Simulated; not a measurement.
# SiO2 (triplet): the correlation ladder at a displaced geometry (v1), cc-pVDZ, part 2 of 2

Gaussian basis; cc-pVDZ, core rule «outside noble gas», up to 7 orbitals frozen. The steps go on from the part before.

### Step 7. CCSDT(Q) on ROHF

Contents of in.yaml:

```yaml
crystal:
  periodic: [false, false, false]
  atoms:
    - {symbol: Si, position_ang: [-0.012328, -0.478417, 0.017287]}
    - {symbol: O, position_ang: [-0.013161, 0.390254, -1.300409]}
    - {symbol: O, position_ang: [0.034803, 0.449564, 1.270064]}
basis:
  gaussian: {orbitals: cc-pVDZ}
magnetization: {spin_polarized: false, initial_magnetization: 2}
correlation: {method: ccsdt_q, electrons: outside_noble_gas}
```

On the command line:

```bash
> dft run in.yaml --threads 1 --pin off --events-out ev --progress --plain --max-ram 2393MiB
```

Log, cut to the lines that bear on the results:

```text
Functional definition: HF
  name "HF"
  cite "Fock, Z. Phys. 61, 126 (1930) doi:10.1007/BF01340294"
  parent pbe
[...]
802 factors; integrals over basis functions are off by at most 1.2e-7 eV
[...]
mean field -11934.41350239 eV, -438.5816067769 hartree, gradient 1.6e-6 eV, S^2 2.000000; 14 other end points of the search recorded, 0 dependent functions left out
[...]
determinant -11934.41350239 eV, -438.5816067769 hartree, with singles and doubles -11946.06131256 eV, -439.0096559053 hartree
determinant -11934.07938466 eV, -438.5693281766 hartree, with singles and doubles -11945.90842960 eV, -439.0040375601 hartree
determinant -11934.07171468 eV, -438.5690463100 hartree, with singles and doubles -11945.95288586 eV, -439.0056712977 hartree
determinant -11933.67426138 eV, -438.5544401709 hartree, with singles and doubles -11945.39188484 eV, -438.9850548905 hartree
[...]
determinant -11934.41350239 eV, -438.5816067769 hartree, with singles and doubles -11946.09118650 eV, -439.0107537523 hartree
determinant -11934.07938466 eV, -438.5693281766 hartree, with singles and doubles -11946.01533404 eV, -439.0079662258 hartree
determinant -11934.07171468 eV, -438.5690463100 hartree, with singles and doubles -11946.03785787 eV, -439.0087939616 hartree
[...]
7 core orbitals not correlated: weight in the atoms' cores, before any rotation towards them, 1.000 or more for the frozen orbitals, at most 0.000 for the correlated occupied ones
reference -11934.07938466 eV, -438.5693281766 hartree; 9, 7 occupied and 30, 32 virtual orbitals, 802 factors
second order -11.21829701 eV of doubles, -0.15811408 eV of singles
cycle   1  -11.05553333 eV  change    3.3e-1 eV  update   1.8e-1
[...]
cycle  30  -12.54408202 eV  change   -7.8e-7 eV  update   4.4e-7
perturbative correction -0.06909585 eV, -0.0025392255 hartree
Total energy: -11946.69256252 eV, -439.0328539137 hartree
```

Wall time 84 s (1 thread of Arm Neoverse V2, shared host); peak memory 0.97 GiB.

From the report: correlation -12.6132 eV; T1 0.096; largest double amplitude 0.14.

### Step 8. CCSDT(Q) on UHF

Edit in.yaml of step 7 so:

```diff
@@ -8,3 +8,3 @@
   gaussian: {orbitals: cc-pVDZ}
-magnetization: {spin_polarized: false, initial_magnetization: 2}
+magnetization: {spin_polarized: true, initial_magnetization: 2}
 correlation: {method: ccsdt_q, electrons: outside_noble_gas}
```

The command is unchanged.

Log, cut to the lines that bear on the results:

```text
Functional definition: HF
  name "HF"
  cite "Fock, Z. Phys. 61, 126 (1930) doi:10.1007/BF01340294"
  parent pbe
[...]
802 factors; integrals over basis functions are off by at most 1.2e-7 eV
[...]
mean field -11934.73192016 eV, -438.5933084139 hartree, gradient 2.9e-6 eV, S^2 2.028778; 14 other end points of the search recorded, 0 dependent functions left out
determinant -11934.73192016 eV, -438.5933084139 hartree, with singles and doubles -11946.08629830 eV, -439.0105741142 hartree
determinant -11934.03375163 eV, -438.5676511937 hartree, with singles and doubles -11945.31942316 eV, -438.9823919727 hartree
determinant -11933.99279636 eV, -438.5661461154 hartree, with singles and doubles -11945.55839643 eV, -438.9911740784 hartree
determinant -11932.82680363 eV, -438.5232966728 hartree, with singles and doubles -11943.11544782 eV, -438.9013973728 hartree
determinant -11932.44803860 eV, -438.5093773149 hartree, with singles and doubles -11944.07135315 eV, -438.9365262459 hartree
determinant -11931.30722148 eV, -438.4674530590 hartree, with singles and doubles -11943.44072201 eV, -438.9133509790 hartree
determinant -11934.73192016 eV, -438.5933084139 hartree, with singles and doubles -11946.11349358 eV, -439.0115735226 hartree
determinant -11933.99279636 eV, -438.5661461154 hartree, with singles and doubles -11945.58146648 eV, -438.9920218874 hartree
7 core orbitals not correlated: weight in the atoms' cores, before any rotation towards them, 1.000 or more for the frozen orbitals, at most 0.000 for the correlated occupied ones
reference -11934.73192016 eV, -438.5933084139 hartree; 9, 7 occupied and 30, 32 virtual orbitals, 802 factors
second order -10.04628120 eV of doubles, -0.00000000 eV of singles
cycle   1  -10.43949697 eV  change   -3.9e-1 eV  update   1.4e-1
[...]
cycle  25  -11.89541168 eV  change    8.2e-7 eV  update   1.1e-6
perturbative correction -0.09826024 eV, -0.0036109973 hartree
Total energy: -11946.72559208 eV, -439.0340677275 hartree
```

It took 66 s on 1 thread of Arm Neoverse V2, shared host; peak memory 0.7 GiB.

From the report: ⟨S²⟩ of the determinant 2.029 (pure triplet: 2.00); correlation -11.9937 eV; T1 0.090; largest double amplitude 0.16.

### Step 9. CASSCF and MRCISD+Q, 12 electrons in 10 orbitals

Contents of in.yaml:

```yaml
crystal:
  periodic: [false, false, false]
  atoms:
    - {symbol: Si, position_ang: [-0.012328, -0.478417, 0.017287]}
    - {symbol: O, position_ang: [-0.013161, 0.390254, -1.300409]}
    - {symbol: O, position_ang: [0.034803, 0.449564, 1.270064]}
basis:
  gaussian: {orbitals: cc-pVDZ}
magnetization: {spin_polarized: false, initial_magnetization: 2}
correlation: {method: fic_mrcisd_q, electrons: outside_noble_gas, active_space: {window: {electrons: 12, orbitals: 10}, shells: [{species: O, l: p, shell: 2}, {species: Si, l: s, shell: 3}, {species: Si, l: p, shell: 3}]}}
```

Launched as before.

Log, cut to the lines that bear on the results:

```text
Functional definition: HF
  name "HF"
  cite "Fock, Z. Phys. 61, 126 (1930) doi:10.1007/BF01340294"
  parent pbe
[...]
802 factors; integrals over basis functions are off by at most 1.2e-7 eV
[...]
mean field -11934.41350239 eV, -438.5816067769 hartree, gradient 1.6e-6 eV, S^2 2.000000; 10 other end points of the search recorded, 0 dependent functions left out
reference -11934.41350239 eV, -438.5816067769 hartree; 16, 14 occupied and 30, 32 virtual orbitals, 802 factors
state -11937.53918256 eV, -438.6964734046 hartree
contracted CI cycle   1: correlation 0.00000000 eV, 0.0000000000 hartree, residual 3.14e1 eV
contracted CI cycle   2: correlation -7.80295583 eV, -0.2867533376 hartree, residual 4.85e0 eV
contracted CI cycle   3: correlation -8.04806957 eV, -0.2957611014 hartree, residual 1.24e0 eV
contracted CI cycle   4: correlation -8.06708214 eV, -0.2964598005 hartree, residual 3.89e-1 eV
contracted CI cycle   5: correlation -8.06880134 eV, -0.2965229800 hartree, residual 1.04e-1 eV
contracted CI cycle   6: correlation -8.06891723 eV, -0.2965272391 hartree, residual 3.30e-2 eV
contracted CI cycle   7: correlation -8.06892849 eV, -0.2965276527 hartree, residual 1.20e-2 eV
contracted CI cycle   8: correlation -8.06893007 eV, -0.2965277109 hartree, residual 4.32e-3 eV
contracted CI cycle   9: correlation -8.06893028 eV, -0.2965277184 hartree, residual 1.40e-3 eV
state -11937.53918256 eV, -438.6964734046 hartree; corrected -11946.28050170 eV, -439.0177109577 hartree
Total energy: -11946.28050170 eV, -439.0177109577 hartree
Checks for a lower state left out: starts, orbital_swaps
```

It took 10 s on 1 thread of Arm Neoverse V2, shared host; peak memory 0.56 GiB.

From the report: 22,148 determinants; active occupations 2.00, 1.99, 1.97, 1.95, 1.95, 1.02, 1.01, 0.05, 0.03, 0.03.

### Step 10. CASSCF and NEVPT2, 12 electrons in 10 orbitals

Contents of in.yaml:

```yaml
crystal:
  periodic: [false, false, false]
  atoms:
    - {symbol: Si, position_ang: [-0.012328, -0.478417, 0.017287]}
    - {symbol: O, position_ang: [-0.013161, 0.390254, -1.300409]}
    - {symbol: O, position_ang: [0.034803, 0.449564, 1.270064]}
basis:
  gaussian: {orbitals: cc-pVDZ}
magnetization: {spin_polarized: false, initial_magnetization: 2}
correlation: {method: sc_nevpt2, electrons: outside_noble_gas, active_space: {window: {electrons: 12, orbitals: 10}, shells: [{species: O, l: p, shell: 2}, {species: Si, l: s, shell: 3}, {species: Si, l: p, shell: 3}]}}
```

Same command.

Log, cut to the lines that bear on the results:

```text
Functional definition: HF
  name "HF"
  cite "Fock, Z. Phys. 61, 126 (1930) doi:10.1007/BF01340294"
  parent pbe
[...]
802 factors; integrals over basis functions are off by at most 1.2e-7 eV
[...]
mean field -11934.41350239 eV, -438.5816067769 hartree, gradient 1.6e-6 eV, S^2 2.000000; 10 other end points of the search recorded, 0 dependent functions left out
reference -11934.41350239 eV, -438.5816067769 hartree; 16, 14 occupied and 30, 32 virtual orbitals, 802 factors
state -11937.53918256 eV, -438.6964734046 hartree
state -11937.53918256 eV, -438.6964734046 hartree; corrected -11944.96776594 eV, -438.9694688083 hartree
Total energy: -11944.96776594 eV, -438.9694688083 hartree
Checks for a lower state left out: starts, orbital_swaps
```

It took 6.5 s on 1 thread of Arm Neoverse V2, shared host.

From the report: 22,148 determinants; active occupations 2.00, 1.99, 1.97, 1.95, 1.95, 1.02, 1.01, 0.05, 0.03, 0.03.

### Step 11. Natural occupations

Natural occupations of the CASSCF valence state about the gap (report; correlated orbitals 3 to 10): 1.965, 1.952, 1.945, 1.023, 1.014, 0.053, 0.031, 0.029. The count of effectively unpaired electrons, Σ n²(2 − n)², is 2.04; a single determinant of this spin has 2.

### Step 12. Misses and costs

No level here is safe as a reference; RCCSDT(Q) serves as a yardstick only. Rows without a time are mean-field rows or come out of runs for another level: lower rungs of the coupled-cluster runs, CASSCF and MRCISD of the multireference runs, or the Hartree-Fock search.

Differences are taken before rounding.

```csv
method,energy from the lowest ROHF (meV),from RCCSDT(Q) (meV),time
UHF,-318.4,+11960.8,
RMP2,-11042.3,+1237.0,
UMP2,-10364.7,+1914.6,
CISD,-10120.7,+2158.6,6.5 s
RCCSD,-11601.8,+677.4,
UCCSD,-11700.0,+579.3,
RCCSD(T),-12128.6,+150.7,11 s
UCCSD(T),-12112.6,+166.6,9 s
BCCD(T),-12153.3,+126.0,12 s
RCCSDT,-12210.2,+69.1,
UCCSDT,-12214.0,+65.2,
RCCSDT(Q),-12279.3,0,84 s
UCCSDT(Q),-12312.3,-33.0,66 s
CASSCF valence,-3125.9,+9153.4,
NEVPT2 valence,-10554.5,+1724.8,6.5 s
MRCISD valence,-11194.8,+1084.4,
MRCISD+Q valence,-11867.2,+412.1,10 s
```

Among the levels timed on like hardware and quicker than the yardstick, those that no quicker one beats, quickest first: NEVPT2 valence (6.5 s, +1724.8 meV); UCCSD(T) (9 s, +166.6 meV); RCCSD(T) (11 s, +150.7 meV); BCCD(T) (12 s, +126.0 meV); UCCSDT(Q) (66 s, -33.0 meV).


### Step 13. Outcome

This closing draws on all 2 parts.

```
                       quantity        value
  RCCSDT(Q) from the ROHF energy  -12.2793 eV
            RMP2 from RCCSDT(Q)  +1237.0 meV
            UMP2 from RCCSDT(Q)  +1914.6 meV
           RCCSD from RCCSDT(Q)   +677.4 meV
        RCCSD(T) from RCCSDT(Q)   +150.7 meV
        UCCSD(T) from RCCSDT(Q)   +166.6 meV
       UCCSDT(Q) from RCCSDT(Q)    -33.0 meV
  NEVPT2 valence from RCCSDT(Q)  +1724.8 meV
MRCISD+Q valence from RCCSDT(Q)   +412.1 meV
                  T1 diagnostic        0.078
 effectively unpaired electrons         2.04
```

In words: RCCSD(T) lands +150.7 meV from the yardstick (1.2 % of the correlation energy). The occupations are near whole numbers, but T1 = 0.078 shows that the orbitals relax strongly. Coupled cluster took another determinant than the lowest Hartree-Fock one. Warnings: coupled cluster took another determinant than the lowest; large T1 diagnostic.

With open shells the CI space here admits some higher excitations, so it is larger than plain CISD.
